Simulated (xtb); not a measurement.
xtb input (GFN1-xTB):

```bash
xtb mol.xyz --gfn 1 --opt tight --chrg 0 --uhf 1
```
mol.xyz:
```
10

C      0.00780358     0.53696486    -0.00372461
C      0.00985896    -0.18844531     1.29236932
C      0.01042448    -0.20636333    -1.28962507
H     -0.19667664     1.60001769    -0.01114656
H      0.17924347     0.48020137     2.13732987
H      0.18018110     0.45049265    -2.14370979
H     -0.94627277    -0.70455808     1.47473043
H      0.78002945    -0.96799317     1.31426117
H      0.78060211    -0.98613760    -1.30035846
H     -0.94562886    -0.72496020    -1.46522451
```

Output:

```
-----------------------------------------------------------
     |                   =====================                   |
     |                           x T B                           |
     |                   =====================                   |
     |                         S. Grimme                         |
     |          Mulliken Center for Theoretical Chemistry        |
     |                    University of Bonn                     |
      -----------------------------------------------------------

   xtb is free software: you can redistribute it and/or modify it under
   the terms of the GNU Lesser General Public License as published by
   the Free Software Foundation, either version 3 of the License, or
   (at your option) any later version.

   xtb is distributed in the hope that it will be useful,
   but WITHOUT ANY WARRANTY; without even the implied warranty of
   MERCHANTABILITY or FITNESS FOR A PARTICULAR PURPOSE.  See the
   GNU Lesser General Public License for more details.

   Cite this work as:
   * C. Bannwarth, E. Caldeweyher, S. Ehlert, A. Hansen, P. Pracht,
     J. Seibert, S. Spicher, S. Grimme, WIREs Comput. Mol. Sci., 2020, 11,
     e01493. DOI: 10.1002/wcms.1493

   for GFN2-xTB:
   * C. Bannwarth, S. Ehlert and S. Grimme., J. Chem. Theory Comput., 2019,
     15, 1652-1671. DOI: 10.1021/acs.jctc.8b01176
   for GFN1-xTB:
   * S. Grimme, C. Bannwarth, P. Shushkov, J. Chem. Theory Comput., 2017,
     13, 1989-2009. DOI: 10.1021/acs.jctc.7b00118
   for GFN0-xTB:
   * P. Pracht, E. Caldeweyher, S. Ehlert, S. Grimme, ChemRxiv, 2019, preprint.
     DOI: 10.26434/chemrxiv.8326202.v1
   for GFN-FF:
   * S. Spicher and S. Grimme, Angew. Chem. Int. Ed., 2020, 59, 15665-15673.
     DOI: 10.1002/anie.202004239

   for ALPB and GBSA implicit solvation:
   * S. Ehlert, M. Stahn, S. Spicher, S. Grimme, J. Chem. Theory Comput.,
     2021, 17, 4250-4261. DOI: 10.1021/acs.jctc.1c00471

   for ddCOSMO and CPCM-X implicit solvation:
   * M. Stahn, S. Ehlert, S. Grimme, J. Phys. Chem. A,
     2023, XX, XXXX-XXXX. DOI: 10.1021/acs.jpca.3c04382

   for DFT-D4:
   * E. Caldeweyher, C. Bannwarth and S. Grimme, J. Chem. Phys., 2017,
     147, 034112. DOI: 10.1063/1.4993215
   * E. Caldeweyher, S. Ehlert, A. Hansen, H. Neugebauer, S. Spicher,
     C. Bannwarth and S. Grimme, J. Chem. Phys., 2019, 150, 154122.
     DOI: 10.1063/1.5090222
   * E. Caldeweyher, J.-M. Mewes, S. Ehlert and S. Grimme, Phys. Chem. Chem. Phys.
     2020, 22, 8499-8512. DOI: 10.1039/D0CP00502A

   for sTDA-xTB:
   * S. Grimme and C. Bannwarth, J. Chem. Phys., 2016, 145, 054103.
     DOI: 10.1063/1.4959605

   in the mass-spec context:
   * V. Asgeirsson, C. Bauer and S. Grimme, Chem. Sci., 2017, 8, 4879.
[...]
          |                Property Printout                |
           -------------------------------------------------

    * Orbital Energies and Occupations

         #    Occupation            Energy/Eh            Energy/eV
      -------------------------------------------------------------
         1        2.0000           -0.6428483             -17.4928
         2        2.0000           -0.6297368             -17.1360
         3        2.0000           -0.5844184             -15.9028
         4        2.0000           -0.5457275             -14.8500
         5        2.0000           -0.5320457             -14.4777
         6        2.0000           -0.5177534             -14.0888
         7        2.0000           -0.5100369             -13.8788
         8        2.0000           -0.4836735             -13.1614
         9        2.0000           -0.4770364             -12.9808
        10        1.0000           -0.3254704              -8.8565 (HOMO)
        11                         -0.1279234              -3.4810 (LUMO)
        12                         -0.1273422              -3.4652
        13                         -0.0894937              -2.4352
        14                         -0.0643033              -1.7498
        15                         -0.0577348              -1.5710
        16                         -0.0572781              -1.5586
        17                         -0.0398934              -1.0856
        18                          0.1272236               3.4619
        19                          0.1876337               5.1058
        20                          0.2313111               6.2943
        21                          0.2453768               6.6770
       ...                                ...                  ...
        26                          0.4658315              12.6759
      -------------------------------------------------------------
                  HL-Gap            0.1975470 Eh            5.3755 eV
             Fermi-level           -0.3139752 Eh           -8.5437 eV

  Mulliken/CM5 charges         n(s)   n(p)   n(d)
     1C    -0.08135 -0.15140   1.075  3.006  0.000
     2C    -0.06984 -0.21571   1.003  3.067  0.000
     3C    -0.06984 -0.21571   1.003  3.067  0.000
     4H     0.02309  0.07769   0.977  0.000  0.000
     5H     0.03309  0.08413   0.967  0.000  0.000
     6H     0.03309  0.08413   0.967  0.000  0.000
     7H     0.03766  0.08819   0.962  0.000  0.000
     8H     0.02822  0.08025   0.972  0.000  0.000
     9H     0.02822  0.08025   0.972  0.000  0.000
    10H     0.03766  0.08819   0.962  0.000  0.000

Wiberg/Mayer (AO) data.
largest (>0.10) Wiberg bond orders for each atom

 ---------------------------------------------------------------------------
     #   Z sym  total        # sym  WBO       # sym  WBO       # sym  WBO
 ---------------------------------------------------------------------------
     1   6 C    3.276 --     2 C    1.078     3 C    1.078     4 H    0.981
     2   6 C    3.998 --     1 C    1.078     8 H    0.983     5 H    0.968
                             7 H    0.950
     3   6 C    3.998 --     1 C    1.078     9 H    0.983     6 H    0.968
                            10 H    0.950
     4   1 H    1.003 --     1 C    0.981
     5   1 H    1.011 --     2 C    0.968
     6   1 H    1.011 --     3 C    0.968
     7   1 H    1.007 --     2 C    0.950
     8   1 H    1.006 --     2 C    0.983
     9   1 H    1.006 --     3 C    0.983
    10   1 H    1.007 --     3 C    0.950
 ---------------------------------------------------------------------------

Topologies differ in total number of bonds
Writing topology from bond orders to xtbtopo.mol

 dipole moment from electron density (au)
     X       Y       Z
  -0.0599  -0.1278   0.0009  total (Debye):    0.359

           -------------------------------------------------
          |                Geometry Summary                 |
           -------------------------------------------------

      molecular mass/u    :       43.0877930
   center of mass at/Å    :       -0.0191758       0.0065432      -0.0000496
  moments of inertia/u·Å² :        0.1318593E+02   0.6096835E+02   0.6786866E+02
rotational constants/cm⁻¹ :        0.1278456E+01   0.2764981E+00   0.2483861E+00

 * 7 selected distances

     #   Z          #   Z                                           value/Å
     1   6 C        4   1 H                                       1.0823710 (min)
     2   6 C        5   1 H                                       1.0941963
     3   6 C        6   1 H                                       1.0941963
     2   6 C        7   1 H                                       1.0987756 (max)
     2   6 C        8   1 H                                       1.0913650
     3   6 C        9   1 H                                       1.0913649
     3   6 C       10   1 H                                       1.0987755

 * 1 distinct bonds (by element types)

   Z      Z             #   av. dist./Å        max./Å        min./Å
   1 H    6 C           7     1.0930064     1.0987756     1.0823710

optimized geometry written to: xtbopt.xyz

           -------------------------------------------------
          | TOTAL ENERGY              -10.044027718082 Eh   |
          | GRADIENT NORM               0.000216545475 Eh/α |
          | HOMO-LUMO GAP               5.375528238065 eV   |
           -------------------------------------------------

------------------------------------------------------------------------
------------------------------------------------------------------------
 total:
 SCF:
Note: The following floating-point exceptions are signalling: IEEE_DENORMAL
normal termination of xtb
 ANC optimizer:
```
